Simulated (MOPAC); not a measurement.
Job for MOPAC: PM3 on OH, 2S+1 = 2, a point of a bond scan (R = 1.319 Å).

```
PM3 1SCF PRECISE CHARGE=0 UHF MS=0.5 THREADS=1
HO

O     -0.00000000 1    -0.00000000 1    -0.10853160 1
H      0.00000000 1     0.00000000 1     1.21012737 1
```

The log:

```
*******************************************************************************
 **                                                                           **
 **                              MOPAC v23.2.5                                **
 **                                                                           **
 *******************************************************************************
 ** MOPAC's Digital Object Identifier: https://doi.org/10.5281/zenodo.6511958 **
 **                                                                           **
 ** Please cite the open-source release paper for use of this MOPAC version:  **
 ** J. E. Moussa and J. J. P. Stewart (2026)                                  **
 ** MOPAC: An open-source semiempirical molecular orbital program             **
 ** J. Open Source Softw., 11(119), 8025, https://doi.org/10.21105/joss.08025 **
 *******************************************************************************

                              PM3 CALCULATION RESULTS

 *******************************************************************************
 *  PM3        - The PM3 Hamiltonian to be used
 *  UHF        - UNRESTRICTED HARTREE-FOCK CALCULATION
 *
 *
 *
 *                 CHARGE ON SYSTEM = 0
 *
 *
 *
 *  MS=        - IN MECI, MAGNETIC COMPONENT OF SPIN =  0.5
 *  PRECISE    - TIGHTER CRITERIA TO BE USED
 *  1SCF       - DO 1 SCF AND THEN STOP
 *  THREADS=1  - MULTI-THREADING NOT USED
 *  T=         - A TIME OF 172800.0 SECONDS REQUESTED
 *  DUMP=N     - RESTART FILE WRITTEN EVERY 7200.0 SECONDS REQUESTED
 *******************************************************************************
PM3 1SCF PRECISE CHARGE=0 UHF MS=0.5 THREADS=1
 HO

   ATOM   CHEMICAL          X               Y               Z
  NUMBER   SYMBOL      (ANGSTROMS)     (ANGSTROMS)     (ANGSTROMS)

     1       O         -0.00000000  *  -0.00000000  *  -0.10853160  *
     2       H          0.00000000  *   0.00000000  *   1.21012737  *



          CARTESIAN COORDINATES

    NO.       ATOM           X           Y           Z

     1         O         -0.0000     -0.0000     -0.1085
     2         H          0.0000      0.0000      1.2101

  H: (PM3): J. J. P. STEWART, J. COMP. CHEM. 10, 209 (1989).
  O: (PM3): J. J. P. STEWART, J. COMP. CHEM. 10, 209 (1989).

           Empirical Formula: H O  =     2 atoms



      MOLECULAR POINT GROUP   :   C*v


          UHF CALCULATION, NO. OF ALPHA ELECTRONS =    4
                           NO. OF BETA  ELECTRONS =    3

 -------------------------------------------------------------------------------
 PM3 1SCF PRECISE CHARGE=0 UHF MS=0.5 THREADS=1
 HO



     1SCF WAS SPECIFIED, SO BFGS WAS NOT USED
     SCF FIELD WAS ACHIEVED


                              PM3 CALCULATION
                                                       MOPAC v23.2.5 Linux




          FINAL HEAT OF FORMATION =         46.43097 KCAL/MOL =     194.26716 KJ/MOL


          COSMO AREA              =         42.66 SQUARE ANGSTROMS
          COSMO VOLUME            =         25.26 CUBIC ANGSTROMS

          IONIZATION POTENTIAL    =         12.309560 EV
          ALPHA SOMO LUMO (EV)    =        -12.997  1.341
          BETA  SOMO LUMO (EV)    =        -12.310 -0.527
          NO. OF ALPHA ELECTRONS  =          4
          NO. OF BETA  ELECTRONS  =          3
          MOLECULAR WEIGHT        =         17.0073         POINT GROUP:  C*v

          MOLECULAR DIMENSIONS (Angstroms)

            Atom       Atom       Distance
            H     2    O     1     1.31866
            H     2    O     1     0.00000
            O     1    H     2     0.00000


          SCF CALCULATIONS        =          1





   ATOM   CHEMICAL          X               Y               Z
  NUMBER   SYMBOL      (ANGSTROMS)     (ANGSTROMS)     (ANGSTROMS)

     1       O         -0.00000000  *  -0.00000000  *  -0.10853160  *
     2       H          0.00000000  *   0.00000000  *   1.21012737  *

                             CARTESIAN COORDINATES

   1    O       -0.000000000    -0.000000000    -0.108531600
   2    H        0.000000000     0.000000000     1.210127370


           Empirical Formula: H O  =     2 atoms



      MOLECULAR POINT GROUP   :   C*v


          ALPHA EIGENVALUES
 -31.16854 -15.16102 -14.24455 -12.99663   1.34137


           BETA EIGENVALUES
 -30.60838 -14.65109 -12.30956  -0.52743   1.42812


              NET ATOMIC CHARGES AND DIPOLE CONTRIBUTIONS

  ATOM NO.   TYPE          CHARGE      No. of ELECS.   s-Pop       p-Pop
    1          O          -0.187975        6.1880     1.95340     4.23457
    2          H           0.187975        0.8120     0.81203
 DIPOLE           X         Y         Z       TOTAL
 POINT-CHG.     0.000     0.000     1.191     1.191
 HYBRID        -0.000    -0.000     0.390     0.390
 SUM           -0.000    -0.000     1.581     1.581


          ATOMIC ORBITAL ELECTRON POPULATIONS

     Atom    s        px        py        pz
    1  O   1.95340   2.00000   1.00000   1.23457
    2  H   0.81203


                    (SZ)    =    0.500000
                    (S**2)  =    0.761421


          ATOMIC ORBITAL SPIN POPULATIONS

    Atom   Total    s     px     py     pz
         Atomic
    1  O  1.1010 -0.003  0.000  1.000  0.104
    2  H -0.1010 -0.101

 **********************
 *                    *
 * JOB ENDED NORMALLY *
 *                    *
 **********************




 == MOPAC DONE ==
```

The run finished.

Cost: very roughly 0.020 core-seconds.
